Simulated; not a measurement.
# C₂H₅NO: one molecule under many settings, part 2 of 2

Gaussian basis; the settings change from run to run. Earlier steps stand in the parts before.

### Step 6. B97/def2-TZVP

Options: charge -1, multiplicity 2, a grid of angular degree 11, high accuracy.

in.yaml

```yaml
crystal:
  periodic: [false, false, false]
  atoms:
    - {symbol: C, position_ang: [-1.508479, -0.132905, 0.095960]}
    - {symbol: N, position_ang: [-0.379936, -0.601674, -0.198795]}
    - {symbol: C, position_ang: [0.752762, 0.289828, -0.184719]}
    - {symbol: O, position_ang: [1.810819, -0.275199, 0.531015]}
    - {symbol: H, position_ang: [-2.381001, -0.785181, 0.077288]}
    - {symbol: H, position_ang: [-1.670535, 0.916731, 0.376459]}
    - {symbol: H, position_ang: [0.532566, 1.254068, 0.292592]}
    - {symbol: H, position_ang: [1.028214, 0.472022, -1.234122]}
    - {symbol: H, position_ang: [1.903990, -1.183991, 0.227322]}
basis:
  gaussian: {orbitals: def2-TZVP, final_grid: {core_spheres: 5, valence_spheres: 4, degree: 11}}
total_charge: -1
magnetization: {spin_polarized: true, initial_magnetization: 1}
hamiltonian: {xc: {name: B97}}
accuracy: high
```

Launch:

```bash
> dft run in.yaml --threads 2 --pin off --events-out ev --progress --plain --max-ram 4352MiB
```

Log:

```text
Functional definition: B97
  name "B97"
  cite "Becke, J. Chem. Phys. 107, 8554 (1997) doi:10.1063/1.475007"
  parameter cx = 0.1943
  parameter cx0 = 0.8094
  parameter cx1 = 0.5073
  parameter cx2 = 0.7481
  parameter css0 = 0.1737
  parameter css1 = 2.3487
  parameter css2 = -2.4868
  parameter cos0 = 0.9454
  parameter cos1 = 0.7471
  parameter cos2 = -4.5961
  exchange = spin_sum(e_x_unif_s*poly(b97_u_x, cx0, cx1, cx2)) + cx*exact_x
  correlation = spin_sum(e_c_pw_same_spin*poly(b97_u_same, css0, css1, css2))
      + integral(e_c_pw_opposite_spin*poly(b97_u_opposite, cos0, cos1, cos2))
2861 factors; integrals over basis functions are off by at most 4.0e-9 eV
mean field evaluation 1: about -5685.7165 eV, gradient 3.1e1 eV
mean field evaluation 2: about -5671.8410 eV, gradient 5.6e1 eV
mean field evaluation 4: about -5690.1034 eV, gradient 4.7e0 eV
mean field evaluation 8: about -5690.2658 eV, gradient 1.8e-1 eV
mean field evaluation 16: about -5690.2660 eV, gradient 3.8e-4 eV
mean field -5690.26598066 eV, -209.1134177883 hartree, gradient 1.0e-8 eV, S^2 0.753305; 0 other end points of the search recorded, 0 dependent functions left out
reference -5690.26598507 eV, -209.1134179505 hartree; 17, 16 occupied and 137, 138 virtual orbitals, 2861 factors
Total energy: -5690.26598507 eV, -209.1134179505 hartree
```

It took 8 s on 2 threads of Arm Neoverse V1, shared host; peak memory 0.69 GiB.

⟨S²⟩ 0.753.

### Step 7. B97/def2-TZVP

Set apart from the defaults: charge -1, multiplicity 2.

Edit in.yaml of step 6 so:

```diff
@@ -13,3 +13,3 @@
 basis:
-  gaussian: {orbitals: def2-TZVP, final_grid: {core_spheres: 5, valence_spheres: 4, degree: 11}}
+  gaussian: {orbitals: def2-TZVP}
 total_charge: -1
@@ -17,2 +17 @@
 hamiltonian: {xc: {name: B97}}
-accuracy: high
```

Launched as before.

Log:

```text
Functional definition: B97
  name "B97"
  cite "Becke, J. Chem. Phys. 107, 8554 (1997) doi:10.1063/1.475007"
  parameter cx = 0.1943
  parameter cx0 = 0.8094
  parameter cx1 = 0.5073
  parameter cx2 = 0.7481
  parameter css0 = 0.1737
  parameter css1 = 2.3487
  parameter css2 = -2.4868
  parameter cos0 = 0.9454
  parameter cos1 = 0.7471
  parameter cos2 = -4.5961
  exchange = spin_sum(e_x_unif_s*poly(b97_u_x, cx0, cx1, cx2)) + cx*exact_x
  correlation = spin_sum(e_c_pw_same_spin*poly(b97_u_same, css0, css1, css2))
      + integral(e_c_pw_opposite_spin*poly(b97_u_opposite, cos0, cos1, cos2))
886 factors; their error is unknown
mean field evaluation 1: about -5685.7685 eV, gradient 3.1e1 eV
mean field evaluation 2: about -5671.9455 eV, gradient 5.6e1 eV
mean field evaluation 4: about -5690.1435 eV, gradient 4.7e0 eV
mean field evaluation 8: about -5690.2349 eV, gradient 1.9e-1 eV
mean field evaluation 16: about -5690.2303 eV, gradient 6.0e-4 eV
mean field -5690.23034259 eV, -209.1121081136 hartree, gradient 3.5e-5 eV, S^2 0.753335; 0 other end points of the search recorded, 0 dependent functions left out
reference -5690.23037143 eV, -209.1121091734 hartree; 17, 16 occupied and 137, 138 virtual orbitals, 886 factors
Total energy: -5690.23037143 eV, -209.1121091734 hartree
```

It took 8 s on 2 threads of Arm Neoverse V1, shared host.

⟨S²⟩ 0.753.

### Step 8. B2PLYP/aug-cc-pVTZ

Set apart from the defaults: the search for lower states set to off.

Edit in.yaml of step 7 so:

```diff
@@ -13,5 +13,4 @@
 basis:
-  gaussian: {orbitals: def2-TZVP}
-total_charge: -1
-magnetization: {spin_polarized: true, initial_magnetization: 1}
-hamiltonian: {xc: {name: B97}}
+  gaussian: {orbitals: aug-cc-pVTZ}
+hamiltonian: {xc: {name: B2PLYP}}
+scf: {lower_state_search: off}
```

Same command.

Log:

```text
Functional definition: B2PLYP
  name "B2PLYP"
  cite "Grimme, J. Chem. Phys. 124, 034108 (2006) doi:10.1063/1.2148954"
  cite "Becke, Phys. Rev. A 38, 3098 (1988) doi:10.1103/PhysRevA.38.3098"
  cite "Lee, Yang & Parr, Phys. Rev. B 37, 785 (1988) doi:10.1103/PhysRevB.37.785"
  parameter a = 0.53
  parameter c = 0.27
  exchange = (1 - a)*b88_x + a*exact_x
  correlation = (1 - c)*lyp_c + c*(mp2_os + mp2_ss)
these checks for a lower state are left out or cut short: stability, starts, cluster_reference, orbital_swaps, neighbouring_geometries, increment
1718 factors; integrals over basis functions are off by at most 1.0e-3 eV
mean field evaluation 1: about -5677.4274 eV, gradient 5.0e1 eV
mean field evaluation 2: about -5677.4267 eV, gradient 5.0e1 eV
mean field evaluation 4: about -5682.3027 eV, gradient 7.1e0 eV
mean field evaluation 8: about -5682.4027 eV, gradient 7.8e-1 eV
mean field evaluation 16: about -5682.4039 eV, gradient 2.8e-4 eV
mean field -5682.40385884 eV, -208.8244901406 hartree, gradient 6.2e-6 eV, S^2 0.000000; 0 other end points of the search recorded, 0 dependent functions left out
4 core orbitals not correlated: weight in the atoms' cores, before any rotation towards them, 1.000 or more for the frozen orbitals, at most 0.000 for the correlated occupied ones
reference -5682.40403205 eV, -208.8244965061 hartree; 12, 12 occupied and 283, 283 virtual orbitals, 1718 factors
second order -25.99112277 eV of doubles, -0.00000000 eV of singles
Total energy: -5689.42163520 eV, -209.0823886651 hartree
Checks for a lower state left out: stability, starts, cluster_reference, orbital_swaps, neighbouring_geometries, increment
```

It took 9 s on 2 threads of Arm Neoverse V1, shared host; peak memory 0.93 GiB.

### Step 9. SVWN5/def2-SVP

Set apart from the defaults: multiplicity 3.

Edit in.yaml of step 8 so:

```diff
@@ -13,4 +13,5 @@
 basis:
-  gaussian: {orbitals: aug-cc-pVTZ}
-hamiltonian: {xc: {name: B2PLYP}}
-scf: {lower_state_search: off}
+  gaussian: {orbitals: def2-SVP}
+magnetization: {spin_polarized: true, initial_magnetization: 2}
+hamiltonian: {xc: {name: SVWN5}}
+output: {forces: true}
```

Launched as before.

Log:

```text
Functional definition: SVWN5
  name "SVWN5"
  cite "Dirac, Proc. Camb. Phil. Soc. 26, 376 (1930) doi:10.1017/S0305004100016108"
  cite "Slater, Phys. Rev. 81, 385 (1951) doi:10.1103/PhysRev.81.385"
  cite "Vosko, Wilk & Nusair, Can. J. Phys. 58, 1200 (1980) doi:10.1139/p80-159"
  exchange = slater_x
  correlation = vwn5_c
921 factors; their error is unknown
mean field evaluation 1: about -5627.8877 eV, gradient 4.2e1 eV
mean field evaluation 2: about -5609.6694 eV, gradient 7.4e1 eV
mean field evaluation 4: about -5635.9175 eV, gradient 5.7e0 eV
mean field evaluation 8: about -5636.0666 eV, gradient 1.5e-1 eV
mean field evaluation 16: about -5636.0220 eV, gradient 2.7e-4 eV
mean field evaluation 32: about -5635.9788 eV, gradient 1.0e0 eV
mean field -5636.02196916 eV, -207.1199871338 hartree, gradient 1.1e-5 eV, S^2 2.002665; 5 other end points of the search recorded, 0 dependent functions left out
the calculation of the forces begins
reference -5636.02199571 eV, -207.1199881095 hartree; 17, 15 occupied and 64, 66 virtual orbitals, 921 factors
Total energy: -5636.02199571 eV, -207.1199881095 hartree
Atom 0 at    -1.508479    -0.132905     0.095960 Å, force    -5.202396     0.101635     0.708605 eV/Å
Atom 1 at    -0.379936    -0.601674    -0.198795 Å, force     4.569620     1.681580     0.141231 eV/Å
Atom 2 at     0.752762     0.289828    -0.184719 Å, force     1.485862    -3.247683    -0.646824 eV/Å
Atom 3 at     1.810819    -0.275199     0.531015 Å, force    -0.022655     1.100463     0.253898 eV/Å
Atom 4 at    -2.381001    -0.785181     0.077288 Å, force    -0.815434    -0.131678    -0.166538 eV/Å
Atom 5 at    -1.670535     0.916731     0.376459 Å, force     0.022122     0.249349     0.387777 eV/Å
Atom 6 at     0.532566     1.254068     0.292592 Å, force    -0.631788     0.320233     0.284663 eV/Å
Atom 7 at     1.028214     0.472022    -1.234122 Å, force     0.443638     0.462343    -0.725882 eV/Å
Atom 8 at     1.903990    -1.183991     0.227322 Å, force     0.151030    -0.536243    -0.236931 eV/Å
Dipole moment:    -0.016050    -0.006431    -0.198296 e Å
```

Run time: 1.6 s. Hardware: 2 threads of Arm Neoverse V1, shared host.

Largest force 5.251 eV/Å, dipole 0.96 D, ⟨S²⟩ 2.003.

### Step 10. wB97/aug-pcseg-2

Edit in.yaml of step 9 so:

```diff
@@ -13,5 +13,4 @@
 basis:
-  gaussian: {orbitals: def2-SVP}
-magnetization: {spin_polarized: true, initial_magnetization: 2}
-hamiltonian: {xc: {name: SVWN5}}
+  gaussian: {orbitals: aug-pcseg-2}
+hamiltonian: {xc: {name: wB97}}
 output: {forces: true}
```

Launched as before.

Log:

```text
Functional definition: wB97
  name "wB97"
  cite "Chai & Head-Gordon, J. Chem. Phys. 128, 084106 (2008) doi:10.1063/1.2834918"
  cite "Becke, J. Chem. Phys. 107, 8554 (1997) doi:10.1063/1.475007"
  parameter omega = 0.4/bohr
  parameter cx1 = 1.13116
  parameter cx2 = -2.74915
  parameter cx3 = 12.0900
  parameter cx4 = -5.71642
  parameter css1 = -2.55352
  parameter css2 = 11.8926
  parameter css3 = -26.9452
  parameter css4 = 17.0927
  parameter cos1 = 3.99051
  parameter cos2 = -17.0066
  parameter cos3 = 1.07292
  parameter cos4 = 8.88211
  # The coefficients of nought are those of the uniform gas.
  exchange = spin_sum(e_x_unif_sr(omega)*poly(b97_u_x, 1, cx1, cx2, cx3, cx4)) + exact_x_lr(omega)
  correlation = spin_sum(e_c_pw_same_spin*poly(b97_u_same, 1, css1, css2, css3, css4))
      + integral(e_c_pw_opposite_spin*poly(b97_u_opposite, 1, cos1, cos2, cos3, cos4))
1092 factors; their error is unknown
687 factors; integrals over basis functions are off by at most 3.5e-5 eV
mean field evaluation 1: about -5688.3097 eV, gradient 4.9e1 eV
mean field evaluation 2: about -5689.1678 eV, gradient 4.6e1 eV
mean field evaluation 4: about -5692.7700 eV, gradient 1.7e0 eV
mean field evaluation 8: about -5692.7793 eV, gradient 2.2e-1 eV
mean field evaluation 16: about -5692.7207 eV, gradient 8.4e-4 eV
mean field -5692.72069182 eV, -209.2036267597 hartree, gradient 8.9e-5 eV, S^2 0.000000; 0 other end points of the search recorded, 0 dependent functions left out
the calculation of the forces begins
reference -5692.72067592 eV, -209.2036261755 hartree; 16, 16 occupied and 283, 283 virtual orbitals, 1092 factors
Total energy: -5692.72067592 eV, -209.2036261755 hartree
Atom 0 at    -1.508479    -0.132905     0.095960 Å, force    -0.181177     0.052174     0.027798 eV/Å
Atom 1 at    -0.379936    -0.601674    -0.198795 Å, force    -0.070466    -0.182709     0.000379 eV/Å
Atom 2 at     0.752762     0.289828    -0.184719 Å, force    -0.023256     0.340829    -0.192235 eV/Å
Atom 3 at     1.810819    -0.275199     0.531015 Å, force     0.173403    -0.249382     0.028640 eV/Å
Atom 4 at    -2.381001    -0.785181     0.077288 Å, force     0.023556     0.013593     0.002092 eV/Å
Atom 5 at    -1.670535     0.916731     0.376459 Å, force     0.044535    -0.037621    -0.013284 eV/Å
Atom 6 at     0.532566     1.254068     0.292592 Å, force    -0.006036    -0.032725    -0.004588 eV/Å
Atom 7 at     1.028214     0.472022    -1.234122 Å, force     0.012560    -0.011029     0.076840 eV/Å
Atom 8 at     1.903990    -1.183991     0.227322 Å, force     0.026881     0.106869     0.074358 eV/Å
Dipole moment:    -0.337319     0.145711    -0.146948 e Å
```

Run time: 15 s. Hardware: 2 threads of Arm Neoverse V1, shared host; peak memory 0.76 GiB.

Largest force 0.392 eV/Å, dipole 1.90 D.

### Step 11. All runs side by side

```
                level  charge  multiplicity  geometry  functions  energy (eV)   time
PBE-QIDH/ANO-RCC-VTZP       0             3    scaled        190    -5684.668   47 s
        B2PLYP/6-31G*       0             1   relaxed         70    -5685.241  4.6 s
       revPBE0/STO-3G       0             3    shaken         25    -5605.950  0.6 s
    r2SCAN/cc-pVTZ-DK       0             1   relaxed        190    -5693.478  3.7 s
        B97/def2-TZVP      -1             2   relaxed        154    -5690.266    8 s
        B97/def2-TZVP      -1             2   relaxed        154    -5690.230    8 s
   B2PLYP/aug-cc-pVTZ       0             1   relaxed        299    -5689.422    9 s
       SVWN5/def2-SVP       0             3   relaxed         81    -5636.022  1.6 s
     wB97/aug-pcseg-2       0             1   relaxed        299    -5692.721   15 s
```

### Step 12. Summary of results

The summary covers parts 1 to 2.

```
                                         quantity                        value
                                             runs                            9
                                         quickest        revPBE0/STO-3G, 0.6 s
                                          slowest  PBE-QIDH/ANO-RCC-VTZP, 47 s
spread of total energies, same state and geometry                       8.2 eV
                  dipole, same state and geometry               1.55 to 1.90 D
```

**Reading.** PBE-QIDH/ANO-RCC-VTZP took 78 times as long as revPBE0/STO-3G. The jobs differ in tasks and options as well as level. Total energies at one charge and spin differ by 8 eV between levels, so only differences within one level mean anything. At the PBE0-D4/def2-TZVP geometry and in the same state, runs without warnings or point charges leave forces up to 0.39 eV/Å (wB97/aug-pcseg-2).
